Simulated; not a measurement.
GaAs (zinc blende, F-43m), the unnamed program at the PBE level (PAW), all energies at zero smearing, with the estimated change up to a 700 eV cutoff added, with one set of potentials and settings (totals compare only within such a set). Cell of 2 atoms (1 Ga, 1 As): -8639.870 eV.

```json
[
 {"element": "Ga", "reference phase": "Cmce, 4 atoms in the cell", "E (eV/atom)": "-3783.0259"},
 {"element": "As", "reference phase": "R-3m, 2 atoms in the cell", "E (eV/atom)": "-4856.1443"}
]
```

Formation energy per atom, worked out: (-8639.870 − 1×(-3783.0259) − 1×(-4856.1443))/2 = -0.350 eV/atom (-34 kJ per mol of atoms), at 0 K, without zero-point energy or fitted corrections.

Measured, for comparison: ΔH_f (eV/atom) -0.37 [room temperature; 298 K; as given in Yubo Zhang, Daniil A. Kitchaev, Julia Yang et al., npj Computational Materials (2018), doi:10.1038/s41524-018-0065-z] against -0.35. The calculation is for a static lattice.

The cell was relaxed with PBE under the symmetry of its start. The references are the lowest solids computed at this level, not always the standard phases.

Potentials: the earlier of the program's two PAW sets.
